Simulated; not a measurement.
# SiH3+ (singlet): wB97M-V, B2PLYP, RKS PBE0 over a scan of the distance Si1–H3, aug-cc-pVDZ, part 2 of 3

Gaussian basis; aug-cc-pVDZ, all electrons in the functionals, frozen cores in the correlation of double hybrids and RPA. Earlier steps stand in the parts before.

### 12 wB97M-V, 4.924 Å

in.yaml reads:

```yaml
crystal:
  periodic: [false, false, false]
  atoms:
    - {symbol: Si, position_ang: [0.056856, -0.096315, 0.000221]}
    - {symbol: H, position_ang: [1.528799, -0.082087, 0.000125]}
    - {symbol: H, position_ang: [-2.446246, 4.143988, -0.009497]}
    - {symbol: H, position_ang: [-0.666794, -1.378165, 0.003222]}
basis:
  gaussian: {orbitals: aug-cc-pVDZ}
total_charge: 1
magnetization: {spin_polarized: true, initial_magnetization: 0}
hamiltonian: {xc: {name: wB97M-V}}
output: {orbitals: {seedname: orbitals}}
```

Launch:

```bash
$ dft run in.yaml --threads 1 --pin off --events-out ev --progress --plain --max-ram 4096MiB --backend cpu
```

The log of the run (excerpt; [...] marks lines left out):

```text
Functional definition: wB97M-V
  name "wB97M-V"
  cite "Mardirossian & Head-Gordon, J. Chem. Phys. 144, 214110 (2016) doi:10.1063/1.4952647"
  cite "Becke, J. Chem. Phys. 107, 8554 (1997) doi:10.1063/1.475007"
  cite "Vydrov & Van Voorhis, J. Chem. Phys. 133, 244103 (2010) doi:10.1063/1.3521275"
  # Of w^i u^j: cxij and so on, Table III.
[...]
  gx(w, u) = 1 - cx + cx01*u + cx10*w
[...]
      + integral(e_c_pw_mod_opposite_spin*gos(b97_w_opposite, b97_u_opposite)) + vv10(b, c)
529 factors; their error is unknown
247 factors; integrals over basis functions are off by at most 6.3e-5 eV
[...]
mean field -7911.47696456 eV, -290.7414158558 hartree, gradient 1.2e-5 eV, S^2 0.998340; 3 other end points of the search recorded, 0 dependent functions left out
reference -7911.47703466 eV, -290.7414184319 hartree; 8, 8 occupied and 46, 46 virtual orbitals, 529 factors
Total energy: -7911.47703466 eV, -290.7414184319 hartree
```

Wall time 8 s (1 thread of AMD EPYC 7R13, shared host).

From the report: ⟨S²⟩ of the determinant 0.998 (pure singlet: 0.00). The determinant is far from a pure spin state, so its energy mixes those of several spin states (harmless only where they are near-degenerate, as at dissociation).

From 1.472 Å: +94.8 kcal/mol.

### 13 B2PLYP, 1.161 Å

in.yaml reads:

```yaml
crystal:
  periodic: [false, false, false]
  atoms:
    - {symbol: Si, position_ang: [-0.005122, 0.008678, -0.000020]}
    - {symbol: H, position_ang: [1.466820, 0.022904, -0.000116]}
    - {symbol: H, position_ang: [-0.595313, 1.008473, -0.002311]}
    - {symbol: H, position_ang: [-0.728774, -1.273172, 0.002981]}
basis:
  gaussian: {orbitals: aug-cc-pVDZ}
total_charge: 1
hamiltonian: {xc: {name: B2PLYP}}
correlation: {electrons: outside_noble_gas}
```

The command is unchanged.

The log of the run (excerpt; [...] marks lines left out):

```text
Functional definition: B2PLYP
  name "B2PLYP"
  cite "Grimme, J. Chem. Phys. 124, 034108 (2006) doi:10.1063/1.2148954"
  cite "Becke, Phys. Rev. A 38, 3098 (1988) doi:10.1103/PhysRevA.38.3098"
  cite "Lee, Yang & Parr, Phys. Rev. B 37, 785 (1988) doi:10.1103/PhysRevB.37.785"
[...]
529 factors; integrals over basis functions are off by at most 9.0e-4 eV
[...]
mean field -7910.67361179 eV, -290.7118931860 hartree, gradient 1.5e-6 eV, S^2 0.000000; 0 other end points of the search recorded, 0 dependent functions left out
5 core orbitals not correlated: weight in the atoms' cores, before any rotation towards them, 1.000 or more for the frozen orbitals, at most 0.000 for the correlated occupied ones
reference -7910.67373871 eV, -290.7118978504 hartree; 3, 3 occupied and 46, 46 virtual orbitals, 529 factors
second order -2.87965683 eV of doubles, -0.00000000 eV of singles
Total energy: -7911.45124606 eV, -290.7404707183 hartree
```

Wall time 0.82 s (1 thread of AMD EPYC 7R13, shared host).

### 14 B2PLYP, 1.321 Å

in.yaml reads:

```yaml
crystal:
  periodic: [false, false, false]
  atoms:
    - {symbol: Si, position_ang: [-0.002487, 0.004213, -0.000010]}
    - {symbol: H, position_ang: [1.469456, 0.018438, -0.000106]}
    - {symbol: H, position_ang: [-0.674012, 1.141794, -0.002617]}
    - {symbol: H, position_ang: [-0.726139, -1.277636, 0.002991]}
basis:
  gaussian: {orbitals: aug-cc-pVDZ}
total_charge: 1
hamiltonian: {xc: {name: B2PLYP}}
correlation: {electrons: outside_noble_gas}
```

Launched as before.

The log of the run (excerpt; [...] marks lines left out):

```text
Functional definition: B2PLYP
  name "B2PLYP"
  cite "Grimme, J. Chem. Phys. 124, 034108 (2006) doi:10.1063/1.2148954"
  cite "Becke, Phys. Rev. A 38, 3098 (1988) doi:10.1103/PhysRevA.38.3098"
  cite "Lee, Yang & Parr, Phys. Rev. B 37, 785 (1988) doi:10.1103/PhysRevB.37.785"
[...]
529 factors; integrals over basis functions are off by at most 9.9e-4 eV
[...]
mean field -7911.93281957 eV, -290.7581682185 hartree, gradient 1.4e-6 eV, S^2 0.000000; 0 other end points of the search recorded, 0 dependent functions left out
5 core orbitals not correlated: weight in the atoms' cores, before any rotation towards them, 1.000 or more for the frozen orbitals, at most 0.000 for the correlated occupied ones
reference -7911.93294399 eV, -290.7581727909 hartree; 3, 3 occupied and 46, 46 virtual orbitals, 529 factors
second order -2.89103345 eV of doubles, -0.00000000 eV of singles
Total energy: -7912.71352302 eV, -290.7868585412 hartree
```

It took 0.76 s on 1 thread of AMD EPYC 7R13, shared host.

### 15 B2PLYP, 1.472 Å

in.yaml reads:

```yaml
crystal:
  periodic: [false, false, false]
  atoms:
    - {symbol: Si, position_ang: [0.000000, 0.000000, 0.000000]}
    - {symbol: H, position_ang: [1.471943, 0.014227, -0.000096]}
    - {symbol: H, position_ang: [-0.748293, 1.267623, -0.002905]}
    - {symbol: H, position_ang: [-0.723650, -1.281850, 0.003001]}
basis:
  gaussian: {orbitals: aug-cc-pVDZ}
total_charge: 1
hamiltonian: {xc: {name: B2PLYP}}
correlation: {electrons: outside_noble_gas}
```

Launched as before.

The log of the run (excerpt; [...] marks lines left out):

```text
Functional definition: B2PLYP
  name "B2PLYP"
  cite "Grimme, J. Chem. Phys. 124, 034108 (2006) doi:10.1063/1.2148954"
  cite "Becke, Phys. Rev. A 38, 3098 (1988) doi:10.1103/PhysRevA.38.3098"
  cite "Lee, Yang & Parr, Phys. Rev. B 37, 785 (1988) doi:10.1103/PhysRevB.37.785"
[...]
529 factors; integrals over basis functions are off by at most 9.3e-4 eV
[...]
mean field -7912.21796620 eV, -290.7686471637 hartree, gradient 1.8e-6 eV, S^2 0.000000; 0 other end points of the search recorded, 0 dependent functions left out
5 core orbitals not correlated: weight in the atoms' cores, before any rotation towards them, 1.000 or more for the frozen orbitals, at most 0.000 for the correlated occupied ones
reference -7912.21808488 eV, -290.7686515252 hartree; 3, 3 occupied and 46, 46 virtual orbitals, 529 factors
second order -2.92010923 eV of doubles, -0.00000000 eV of singles
Total energy: -7913.00651437 eV, -290.7976257746 hartree
```

Wall time 0.79 s (1 thread of AMD EPYC 7R13, shared host).

### 16 B2PLYP, 1.631 Å

in.yaml reads:

```yaml
crystal:
  periodic: [false, false, false]
  atoms:
    - {symbol: Si, position_ang: [0.002619, -0.004436, 0.000010]}
    - {symbol: H, position_ang: [1.474561, 0.009794, -0.000086]}
    - {symbol: H, position_ang: [-0.826498, 1.400098, -0.003209]}
    - {symbol: H, position_ang: [-0.721029, -1.286287, 0.003011]}
basis:
  gaussian: {orbitals: aug-cc-pVDZ}
total_charge: 1
hamiltonian: {xc: {name: B2PLYP}}
correlation: {electrons: outside_noble_gas}
```

The command is unchanged.

The log of the run (excerpt; [...] marks lines left out):

```text
Functional definition: B2PLYP
  name "B2PLYP"
  cite "Grimme, J. Chem. Phys. 124, 034108 (2006) doi:10.1063/1.2148954"
  cite "Becke, Phys. Rev. A 38, 3098 (1988) doi:10.1103/PhysRevA.38.3098"
  cite "Lee, Yang & Parr, Phys. Rev. B 37, 785 (1988) doi:10.1103/PhysRevB.37.785"
[...]
529 factors; integrals over basis functions are off by at most 7.3e-4 eV
[...]
mean field -7912.01606911 eV, -290.7612275827 hartree, gradient 3.2e-6 eV, S^2 0.000000; 0 other end points of the search recorded, 0 dependent functions left out
5 core orbitals not correlated: weight in the atoms' cores, before any rotation towards them, 1.000 or more for the frozen orbitals, at most 0.000 for the correlated occupied ones
reference -7912.01618735 eV, -290.7612319278 hartree; 3, 3 occupied and 46, 46 virtual orbitals, 529 factors
second order -2.96832874 eV of doubles, -0.00000000 eV of singles
Total energy: -7912.81763611 eV, -290.7906846265 hartree
```

It took 0.78 s on 1 thread of AMD EPYC 7R13, shared host.

From 1.472 Å: +4.4 kcal/mol.

### 17 B2PLYP, 1.839 Å

in.yaml reads:

```yaml
crystal:
  periodic: [false, false, false]
  atoms:
    - {symbol: Si, position_ang: [0.006044, -0.010239, 0.000023]}
    - {symbol: H, position_ang: [1.477987, 0.003989, -0.000073]}
    - {symbol: H, position_ang: [-0.928807, 1.573415, -0.003606]}
    - {symbol: H, position_ang: [-0.717605, -1.292090, 0.003024]}
basis:
  gaussian: {orbitals: aug-cc-pVDZ}
total_charge: 1
hamiltonian: {xc: {name: B2PLYP}}
correlation: {electrons: outside_noble_gas}
```

Launched as before.

The log of the run (excerpt; [...] marks lines left out):

```text
Functional definition: B2PLYP
  name "B2PLYP"
  cite "Grimme, J. Chem. Phys. 124, 034108 (2006) doi:10.1063/1.2148954"
  cite "Becke, Phys. Rev. A 38, 3098 (1988) doi:10.1103/PhysRevA.38.3098"
  cite "Lee, Yang & Parr, Phys. Rev. B 37, 785 (1988) doi:10.1103/PhysRevB.37.785"
[...]
529 factors; integrals over basis functions are off by at most 9.4e-4 eV
[...]
mean field -7911.38597568 eV, -290.7380720764 hartree, gradient 4.5e-6 eV, S^2 0.000000; 0 other end points of the search recorded, 0 dependent functions left out
5 core orbitals not correlated: weight in the atoms' cores, before any rotation towards them, 1.000 or more for the frozen orbitals, at most 0.000 for the correlated occupied ones
reference -7911.38609866 eV, -290.7380765958 hartree; 3, 3 occupied and 46, 46 virtual orbitals, 529 factors
second order -3.05966255 eV of doubles, -0.00000000 eV of singles
Total energy: -7912.21220755 eV, -290.7684355374 hartree
```

It took 0.75 s on 1 thread of AMD EPYC 7R13, shared host.

From 1.472 Å: +18.3 kcal/mol.

### 18 B2PLYP, 2.050 Å

in.yaml reads:

```yaml
crystal:
  periodic: [false, false, false]
  atoms:
    - {symbol: Si, position_ang: [0.009520, -0.016127, 0.000037]}
    - {symbol: H, position_ang: [1.481463, -0.001899, -0.000059]}
    - {symbol: H, position_ang: [-1.032593, 1.749231, -0.004009]}
    - {symbol: H, position_ang: [-0.714130, -1.297977, 0.003038]}
basis:
  gaussian: {orbitals: aug-cc-pVDZ}
total_charge: 1
hamiltonian: {xc: {name: B2PLYP}}
correlation: {electrons: outside_noble_gas}
```

The command is unchanged.

The log of the run (excerpt; [...] marks lines left out):

```text
Functional definition: B2PLYP
  name "B2PLYP"
  cite "Grimme, J. Chem. Phys. 124, 034108 (2006) doi:10.1063/1.2148954"
  cite "Becke, Phys. Rev. A 38, 3098 (1988) doi:10.1103/PhysRevA.38.3098"
  cite "Lee, Yang & Parr, Phys. Rev. B 37, 785 (1988) doi:10.1103/PhysRevB.37.785"
[...]
529 factors; integrals over basis functions are off by at most 1.1e-3 eV
[...]
mean field -7910.60015692 eV, -290.7091937694 hartree, gradient 6.6e-6 eV, S^2 0.000000; 0 other end points of the search recorded, 0 dependent functions left out
5 core orbitals not correlated: weight in the atoms' cores, before any rotation towards them, 1.000 or more for the frozen orbitals, at most 0.000 for the correlated occupied ones
reference -7910.60028628 eV, -290.7091985232 hartree; 3, 3 occupied and 46, 46 virtual orbitals, 529 factors
second order -3.18839223 eV of doubles, -0.00000000 eV of singles
Total energy: -7911.46115218 eV, -290.7408347616 hartree
```

It took 0.88 s on 1 thread of AMD EPYC 7R13, shared host.

From 1.472 Å: +35.6 kcal/mol.

### 19 B2PLYP, 2.395 Å

in.yaml reads:

```yaml
crystal:
  periodic: [false, false, false]
  atoms:
    - {symbol: Si, position_ang: [0.015202, -0.025752, 0.000059]}
    - {symbol: H, position_ang: [1.487145, -0.011525, -0.000037]}
    - {symbol: H, position_ang: [-1.202290, 2.036701, -0.004667]}
    - {symbol: H, position_ang: [-0.708448, -1.307603, 0.003060]}
basis:
  gaussian: {orbitals: aug-cc-pVDZ}
total_charge: 1
magnetization: {spin_polarized: true, initial_magnetization: 0}
hamiltonian: {xc: {name: B2PLYP}}
correlation: {electrons: outside_noble_gas}
```

Same command.

The log of the run (excerpt; [...] marks lines left out):

```text
Functional definition: B2PLYP
  name "B2PLYP"
  cite "Grimme, J. Chem. Phys. 124, 034108 (2006) doi:10.1063/1.2148954"
  cite "Becke, Phys. Rev. A 38, 3098 (1988) doi:10.1103/PhysRevA.38.3098"
  cite "Lee, Yang & Parr, Phys. Rev. B 37, 785 (1988) doi:10.1103/PhysRevB.37.785"
[...]
529 factors; integrals over basis functions are off by at most 7.5e-4 eV
[...]
mean field -7909.43819682 eV, -290.6664925233 hartree, gradient 3.4e-6 eV, S^2 0.316143; 2 other end points of the search recorded, 0 dependent functions left out
5 core orbitals not correlated: weight in the atoms' cores, before any rotation towards them, 1.000 or more for the frozen orbitals, at most 0.000 for the correlated occupied ones
reference -7909.43833298 eV, -290.6664975271 hartree; 3, 3 occupied and 46, 46 virtual orbitals, 529 factors
second order -2.86451936 eV of doubles, -0.00000000 eV of singles
Total energy: -7910.21175321 eV, -290.6949201962 hartree
```

It took 2.2 s on 1 thread of AMD EPYC 7R13, shared host.

From the report: ⟨S²⟩ of the determinant 0.316 (pure singlet: 0.00).

From 1.472 Å: +64.4 kcal/mol.

### 20 B2PLYP, 2.754 Å

in.yaml reads:

```yaml
crystal:
  periodic: [false, false, false]
  atoms:
    - {symbol: Si, position_ang: [0.021115, -0.035769, 0.000082]}
    - {symbol: H, position_ang: [1.493058, -0.021542, -0.000014]}
    - {symbol: H, position_ang: [-1.378873, 2.335838, -0.005353]}
    - {symbol: H, position_ang: [-0.702535, -1.317619, 0.003083]}
basis:
  gaussian: {orbitals: aug-cc-pVDZ}
total_charge: 1
magnetization: {spin_polarized: true, initial_magnetization: 0}
hamiltonian: {xc: {name: B2PLYP}}
correlation: {electrons: outside_noble_gas}
```

Same command.

The log of the run (excerpt; [...] marks lines left out):

```text
Functional definition: B2PLYP
  name "B2PLYP"
  cite "Grimme, J. Chem. Phys. 124, 034108 (2006) doi:10.1063/1.2148954"
  cite "Becke, Phys. Rev. A 38, 3098 (1988) doi:10.1103/PhysRevA.38.3098"
  cite "Lee, Yang & Parr, Phys. Rev. B 37, 785 (1988) doi:10.1103/PhysRevB.37.785"
[...]
529 factors; integrals over basis functions are off by at most 7.6e-4 eV
[...]
mean field -7908.85809238 eV, -290.6451740782 hartree, gradient 8.7e-6 eV, S^2 0.707308; 3 other end points of the search recorded, 0 dependent functions left out
5 core orbitals not correlated: weight in the atoms' cores, before any rotation towards them, 1.000 or more for the frozen orbitals, at most 0.000 for the correlated occupied ones
reference -7908.85823435 eV, -290.6451792956 hartree; 3, 3 occupied and 46, 46 virtual orbitals, 529 factors
second order -2.41906011 eV of doubles, -0.00000000 eV of singles
Total energy: -7909.51138058 eV, -290.6691819768 hartree
```

It took 2.5 s on 1 thread of AMD EPYC 7R13, shared host.

From the report: ⟨S²⟩ of the determinant 0.707 (pure singlet: 0.00). The determinant is far from a pure spin state, so its energy mixes those of several spin states (harmless only where they are near-degenerate, as at dissociation).

From 1.472 Å: +80.6 kcal/mol.

### 21 B2PLYP, 3.185 Å

in.yaml reads:

```yaml
crystal:
  periodic: [false, false, false]
  atoms:
    - {symbol: Si, position_ang: [0.028214, -0.047794, 0.000110]}
    - {symbol: H, position_ang: [1.500156, -0.033567, 0.000014]}
    - {symbol: H, position_ang: [-1.590872, 2.694968, -0.006176]}
    - {symbol: H, position_ang: [-0.695436, -1.329645, 0.003111]}
basis:
  gaussian: {orbitals: aug-cc-pVDZ}
total_charge: 1
magnetization: {spin_polarized: true, initial_magnetization: 0}
hamiltonian: {xc: {name: B2PLYP}}
correlation: {electrons: outside_noble_gas}
```

The command is unchanged.

The log of the run (excerpt; [...] marks lines left out):

```text
Functional definition: B2PLYP
  name "B2PLYP"
  cite "Grimme, J. Chem. Phys. 124, 034108 (2006) doi:10.1063/1.2148954"
  cite "Becke, Phys. Rev. A 38, 3098 (1988) doi:10.1103/PhysRevA.38.3098"
  cite "Lee, Yang & Parr, Phys. Rev. B 37, 785 (1988) doi:10.1103/PhysRevB.37.785"
[...]
529 factors; integrals over basis functions are off by at most 7.7e-4 eV
[...]
mean field -7908.58522664 eV, -290.6351464474 hartree, gradient 2.6e-6 eV, S^2 0.895477; 4 other end points of the search recorded, 0 dependent functions left out
5 core orbitals not correlated: weight in the atoms' cores, before any rotation towards them, 1.000 or more for the frozen orbitals, at most 0.000 for the correlated occupied ones
reference -7908.58537543 eV, -290.6351519155 hartree; 3, 3 occupied and 46, 46 virtual orbitals, 529 factors
second order -2.26515173 eV of doubles, -0.00000000 eV of singles
Total energy: -7909.19696640 eV, -290.6576274690 hartree
```

Run time: 2.7 s. Hardware: 1 thread of AMD EPYC 7R13, shared host.

From the report: ⟨S²⟩ of the determinant 0.895 (pure singlet: 0.00). The determinant is far from a pure spin state, so its energy mixes those of several spin states (harmless only where they are near-degenerate, as at dissociation).

From 1.472 Å: +87.9 kcal/mol.

### 22 B2PLYP, 4.012 Å

in.yaml reads:

```yaml
crystal:
  periodic: [false, false, false]
  atoms:
    - {symbol: Si, position_ang: [0.041835, -0.070869, 0.000162]}
    - {symbol: H, position_ang: [1.513778, -0.056641, 0.000066]}
    - {symbol: H, position_ang: [-1.997654, 3.384065, -0.007755]}
    - {symbol: H, position_ang: [-0.681815, -1.352719, 0.003163]}
basis:
  gaussian: {orbitals: aug-cc-pVDZ}
total_charge: 1
magnetization: {spin_polarized: true, initial_magnetization: 0}
hamiltonian: {xc: {name: B2PLYP}}
correlation: {electrons: outside_noble_gas}
```

Same command.

The log of the run (excerpt; [...] marks lines left out):

```text
Functional definition: B2PLYP
  name "B2PLYP"
  cite "Grimme, J. Chem. Phys. 124, 034108 (2006) doi:10.1063/1.2148954"
  cite "Becke, Phys. Rev. A 38, 3098 (1988) doi:10.1103/PhysRevA.38.3098"
  cite "Lee, Yang & Parr, Phys. Rev. B 37, 785 (1988) doi:10.1103/PhysRevB.37.785"
[...]
529 factors; integrals over basis functions are off by at most 7.8e-4 eV
[...]
mean field -7908.43674224 eV, -290.6296897465 hartree, gradient 2.2e-6 eV, S^2 0.988898; 3 other end points of the search recorded, 0 dependent functions left out
5 core orbitals not correlated: weight in the atoms' cores, before any rotation towards them, 1.000 or more for the frozen orbitals, at most 0.000 for the correlated occupied ones
reference -7908.43691195 eV, -290.6296959831 hartree; 3, 3 occupied and 46, 46 virtual orbitals, 529 factors
second order -2.19534670 eV of doubles, -0.00000000 eV of singles
Total energy: -7909.02965556 eV, -290.6514789090 hartree
```

Run time: 2.7 s. Hardware: 1 thread of AMD EPYC 7R13, shared host.

From the report: ⟨S²⟩ of the determinant 0.989 (pure singlet: 0.00). The determinant is far from a pure spin state, so its energy mixes those of several spin states (harmless only where they are near-degenerate, as at dissociation).

From 1.472 Å: +91.7 kcal/mol.

### 23 B2PLYP, 4.924 Å

in.yaml reads:

```yaml
crystal:
  periodic: [false, false, false]
  atoms:
    - {symbol: Si, position_ang: [0.056856, -0.096315, 0.000221]}
    - {symbol: H, position_ang: [1.528799, -0.082087, 0.000125]}
    - {symbol: H, position_ang: [-2.446246, 4.143988, -0.009497]}
    - {symbol: H, position_ang: [-0.666794, -1.378165, 0.003222]}
basis:
  gaussian: {orbitals: aug-cc-pVDZ}
total_charge: 1
magnetization: {spin_polarized: true, initial_magnetization: 0}
hamiltonian: {xc: {name: B2PLYP}}
correlation: {electrons: outside_noble_gas}
```

Same command.

The log of the run (excerpt; [...] marks lines left out):

```text
Functional definition: B2PLYP
  name "B2PLYP"
  cite "Grimme, J. Chem. Phys. 124, 034108 (2006) doi:10.1063/1.2148954"
  cite "Becke, Phys. Rev. A 38, 3098 (1988) doi:10.1103/PhysRevA.38.3098"
  cite "Lee, Yang & Parr, Phys. Rev. B 37, 785 (1988) doi:10.1103/PhysRevB.37.785"
[...]
529 factors; integrals over basis functions are off by at most 7.8e-4 eV
[...]
mean field -7908.40714417 eV, -290.6286020373 hartree, gradient 2.0e-6 eV, S^2 1.002084; 3 other end points of the search recorded, 0 dependent functions left out
5 core orbitals not correlated: weight in the atoms' cores, before any rotation towards them, 1.000 or more for the frozen orbitals, at most 0.000 for the correlated occupied ones
reference -7908.40733288 eV, -290.6286089724 hartree; 3, 3 occupied and 46, 46 virtual orbitals, 529 factors
second order -2.18279356 eV of doubles, -0.00000000 eV of singles
Total energy: -7908.99668714 eV, -290.6502673420 hartree
```

It took 2.9 s on 1 thread of AMD EPYC 7R13, shared host.

From the report: ⟨S²⟩ of the determinant 1.002 (pure singlet: 0.00). The determinant is far from a pure spin state, so its energy mixes those of several spin states (harmless only where they are near-degenerate, as at dissociation).

From 1.472 Å: +92.5 kcal/mol.

### 24 RKS PBE0, 2.395 Å

in.yaml reads:

```yaml
crystal:
  periodic: [false, false, false]
  atoms:
    - {symbol: Si, position_ang: [0.015202, -0.025752, 0.000059]}
    - {symbol: H, position_ang: [1.487145, -0.011525, -0.000037]}
    - {symbol: H, position_ang: [-1.202290, 2.036701, -0.004667]}
    - {symbol: H, position_ang: [-0.708448, -1.307603, 0.003060]}
basis:
  gaussian: {orbitals: aug-cc-pVDZ}
total_charge: 1
hamiltonian: {xc: {name: PBE0}}
```

Same command.

The log of the run (excerpt; [...] marks lines left out):

```text
Functional definition: PBE0
  name "PBE0"
  cite "Adamo & Barone, J. Chem. Phys. 110, 6158 (1999) doi:10.1063/1.478522"
  cite "Perdew, Burke & Ernzerhof, Phys. Rev. Lett. 77, 3865 (1996) doi:10.1103/PhysRevLett.77.3865"
  parent pbe
[...]
544 factors; their error is unknown
[...]
mean field -7910.30696210 eV, -290.6984190585 hartree, gradient 4.5e-5 eV, S^2 0.000000; 0 other end points of the search recorded, 0 dependent functions left out
reference -7910.30698836 eV, -290.6984200237 hartree; 8, 8 occupied and 46, 46 virtual orbitals, 544 factors
Total energy: -7910.30698836 eV, -290.6984200237 hartree
```

It took 0.45 s on 1 thread of AMD EPYC 7R13, shared host.

(Continued in part 3 of 3.)
